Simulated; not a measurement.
# BeMe(CCH) (C₃H₄Be): a spread of methods and bases

How do the results and run time of BeMe(CCH) (C₃H₄Be) respond when the settings are drawn wide?

The runs use an electronic-structure code, Gaussian basis; the settings change from run to run.

1 further run of the same task is left out (it didn't finish). Runs told in other sessions of the task aren't counted.

## Step 1: The relaxed structure

The geometry comes from an earlier relaxation with PBE0-D4 in a triple-zeta def2 set; it is a stationary point, not always the lowest conformer.

8 atoms, charge 0, spin multiplicity 1.

Atoms are counted from 1 here; the program's logs count them from 0.

Bond lengths: Be1–C2 1.673 Å, Be1–C6 1.643 Å, C2–H3 1.095 Å, C2–H4 1.095 Å, C2–H5 1.095 Å, C6–C7 1.211 Å, C7–H8 1.067 Å. Angles: C2–Be1–C6 180.0°, Be1–C2–H3 111.9°, Be1–C2–H4 112.0°, Be1–C2–H5 111.9°, H3–C2–H4 106.9°, H3–C2–H5 106.9°, H4–C2–H5 106.9°, Be1–C6–C7 180.0°, C6–C7–H8 180.0°.

## Step 2: BLYP/6-31G

This run has multiplicity 3, atoms shaken by 0.03 Å, a grid of angular degree 23, D3(BJ) with three-body dispersion, relativity set to none.

File in.yaml:

```yaml
crystal:
  periodic: [false, false, false]
  atoms:
    - {symbol: Be, position_ang: [-0.040975, 0.023728, 0.078507]}
    - {symbol: C, position_ang: [-0.016919, -0.051067, 1.699723]}
    - {symbol: H, position_ang: [-0.854734, 0.523934, 2.178250]}
    - {symbol: H, position_ang: [0.899421, 0.441283, 2.162540]}
    - {symbol: H, position_ang: [-0.059359, -1.026504, 2.127232]}
    - {symbol: C, position_ang: [-0.012197, -0.008529, -1.558044]}
    - {symbol: C, position_ang: [0.030176, 0.004042, -2.810400]}
    - {symbol: H, position_ang: [-0.034174, 0.007763, -3.888034]}
basis:
  gaussian: {orbitals: 6-31G, final_grid: {core_spheres: 8, valence_spheres: 7, degree: 23}}
magnetization: {spin_polarized: true, initial_magnetization: 2}
hamiltonian: {xc: {name: BLYP}, dispersion: d3bjatm, pseudopotentials: {relativity: none}}
```

The run is started by

```bash
$ dft run in.yaml --threads 4 --pin off --events-out ev --progress --plain --max-ram 3916MiB
```

What it wrote:

```text
Functional definition: BLYP
  name "BLYP"
  cite "Becke, Phys. Rev. A 38, 3098 (1988) doi:10.1103/PhysRevA.38.3098"
  cite "Lee, Yang & Parr, Phys. Rev. B 37, 785 (1988) doi:10.1103/PhysRevB.37.785"
  parameter beta = 0.0042
  parameter a = 0.04918
  parameter b = 0.132
  parameter c = 0.2533
  parameter d = 0.349
  exchange = b88_x(beta = beta)
  correlation = lyp_c(a = a, b = b, c = c, d = d)
634 factors; integrals over basis functions are off by at most 2.1e-4 eV
mean field evaluation 1: about -3558.9917 eV, gradient 4.4e1 eV
mean field evaluation 2: about -3542.6314 eV, gradient 6.0e1 eV
mean field evaluation 4: about -3568.7981 eV, gradient 6.0e0 eV
mean field evaluation 8: about -3569.0398 eV, gradient 2.9e-1 eV
mean field evaluation 16: about -3569.0315 eV, gradient 2.5e-3 eV
mean field evaluation 32: about -3569.0317 eV, gradient 2.6e-5 eV
mean field evaluation 64: about -3568.5112 eV, gradient 8.4e-1 eV
mean field evaluation 96: about -3569.0269 eV, gradient 3.2e-1 eV
mean field -3569.03172774 eV, -131.1594968177 hartree, gradient 7.7e-6 eV, S^2 2.002631; 8 other end points of the search recorded, 0 dependent functions left out
reference -3569.03196997 eV, -131.1595057197 hartree; 14, 12 occupied and 30, 32 virtual orbitals, 634 factors
Total energy: -3569.28117221 eV, -131.1686637330 hartree
```

Wall time 2 s (4 threads of Arm Neoverse V1, shared host).

⟨S²⟩ 2.003.

## Step 3: B3LYP/def2-SVPD

This run has atoms shaken by 0.03 Å.

File in.yaml:

```yaml
crystal:
  periodic: [false, false, false]
  atoms:
    - {symbol: Be, position_ang: [0.018717, -0.003418, 0.041488]}
    - {symbol: C, position_ang: [-0.044379, -0.041234, 1.721425]}
    - {symbol: H, position_ang: [-0.876298, 0.565589, 2.216791]}
    - {symbol: H, position_ang: [0.926999, 0.462763, 2.143769]}
    - {symbol: H, position_ang: [-0.065805, -1.037588, 2.133981]}
    - {symbol: C, position_ang: [0.001735, 0.024501, -1.618871]}
    - {symbol: C, position_ang: [0.029896, 0.010717, -2.765995]}
    - {symbol: H, position_ang: [-0.023419, 0.034112, -3.873829]}
basis:
  gaussian: {orbitals: def2-SVPD}
hamiltonian: {xc: {name: B3LYP}}
```

Same command.

What it wrote, shortened:

```text
Functional definition: B3LYP
  name "B3LYP"
  cite "Stephens, Devlin, Chabalowski & Frisch, J. Phys. Chem. 98, 11623 (1994) doi:10.1021/j100096a001"
  cite "Becke, Phys. Rev. A 38, 3098 (1988) doi:10.1103/PhysRevA.38.3098"
  cite "Lee, Yang & Parr, Phys. Rev. B 37, 785 (1988) doi:10.1103/PhysRevB.37.785"
  cite "Vosko, Wilk & Nusair, Can. J. Phys. 58, 1200 (1980) doi:10.1139/p80-159"
[...]
915 factors; their error is unknown
[...]
mean field -3573.43843164 eV, -131.3214401994 hartree, gradient 8.7e-6 eV, S^2 0.000000; 0 other end points of the search recorded, 0 dependent functions left out
reference -3573.43872742 eV, -131.3214510687 hartree; 13, 13 occupied and 91, 91 virtual orbitals, 915 factors
Total energy: -3573.43872742 eV, -131.3214510687 hartree
```

Run time: 0.85 s. Hardware: 4 threads of Arm Neoverse V1, shared host.

## Step 4: wB97/def2-SVP

Set apart from the defaults: coordinates scaled by 1.12.

File in.yaml:

```yaml
crystal:
  periodic: [false, false, false]
  atoms:
    - {symbol: Be, position_ang: [-0.000189, -0.000388, 0.069684]}
    - {symbol: C, position_ang: [-0.007962, -0.021491, 1.943150]}
    - {symbol: H, position_ang: [-0.942800, 0.624781, 2.405109]}
    - {symbol: H, position_ang: [1.020780, 0.455352, 2.411457]}
    - {symbol: H, position_ang: [-0.107662, -1.160366, 2.388162]}
    - {symbol: C, position_ang: [0.007281, 0.019726, -1.770000]}
    - {symbol: C, position_ang: [0.012851, 0.034642, -3.126503]}
    - {symbol: H, position_ang: [0.017690, 0.047744, -4.321060]}
basis:
  gaussian: {orbitals: def2-SVP}
hamiltonian: {xc: {name: wB97}}
scf: {omitted_lower_state_checks: [starts]}
output: {forces: true}
```

Launched as before.

What it wrote, shortened:

```text
Functional definition: wB97
  name "wB97"
  cite "Chai & Head-Gordon, J. Chem. Phys. 128, 084106 (2008) doi:10.1063/1.2834918"
  cite "Becke, J. Chem. Phys. 107, 8554 (1997) doi:10.1063/1.475007"
[...]
  # The coefficients of nought are those of the uniform gas.
[...]
      + integral(e_c_pw_opposite_spin*poly(b97_u_opposite, 1, cos1, cos2, cos3, cos4))
[...]
840 factors; their error is unknown
282 factors; integrals over basis functions are off by at most 3.0e-5 eV
[...]
mean field -3570.23170935 eV, -131.2035953286 hartree, gradient 7.8e-6 eV, S^2 0.000000; 0 other end points of the search recorded, 0 dependent functions left out
[...]
reference -3570.23169837 eV, -131.2035949252 hartree; 13, 13 occupied and 58, 58 virtual orbitals, 840 factors
Total energy: -3570.23169837 eV, -131.2035949252 hartree
Atom 0 at    -0.000189    -0.000388     0.069684 Å, force     0.000283     0.000353    -0.129833 eV/Å
Atom 1 at    -0.007962    -0.021491     1.943150 Å, force    -0.003804    -0.010489     0.884273 eV/Å
Atom 2 at    -0.942800     0.624781     2.405109 Å, force     2.297441    -1.588773    -1.108824 eV/Å
Atom 3 at     1.020780     0.455352     2.411457 Å, force    -2.528537    -1.172359    -1.124548 eV/Å
Atom 4 at    -0.107662    -1.160366     2.388162 Å, force     0.244899     2.798833    -1.066800 eV/Å
Atom 5 at     0.007281     0.019726    -1.770000 Å, force     0.031107     0.083159    -7.520352 eV/Å
Atom 6 at     0.012851     0.034642    -3.126503 Å, force    -0.028070    -0.074552     6.769179 eV/Å
Atom 7 at     0.017690     0.047744    -4.321060 Å, force    -0.013319    -0.036173     3.296905 eV/Å
Dipole moment:     0.000048     0.000188    -0.007092 e Å
Checks for a lower state left out: starts
```

Wall time 1.2 s (4 threads of Arm Neoverse V1, shared host).

Largest force 7.521 eV/Å, dipole 0.03 D.

## Step 5: The runs in one table

| level | charge | multiplicity | geometry | functions | energy (eV) | time |
| --- | --- | --- | --- | --- | --- | --- |
| BLYP/6-31G | 0 | 3 | shaken | 44 | -3569.281 | 2 s |
| B3LYP/def2-SVPD | 0 | 1 | shaken | 104 | -3573.439 | 0.85 s |
| wB97/def2-SVP | 0 | 1 | scaled | 71 | -3570.232 | 1.2 s |

## Step 6: Outcome

```
quantity                    value
    runs                        3
quickest  B3LYP/def2-SVPD, 0.85 s
 slowest          BLYP/6-31G, 2 s
```

The runs differ in state or geometry as well as level, so their energies can't be set against each other. BLYP/6-31G took 2 times as long as B3LYP/def2-SVPD. The jobs differ in tasks and options as well as level.
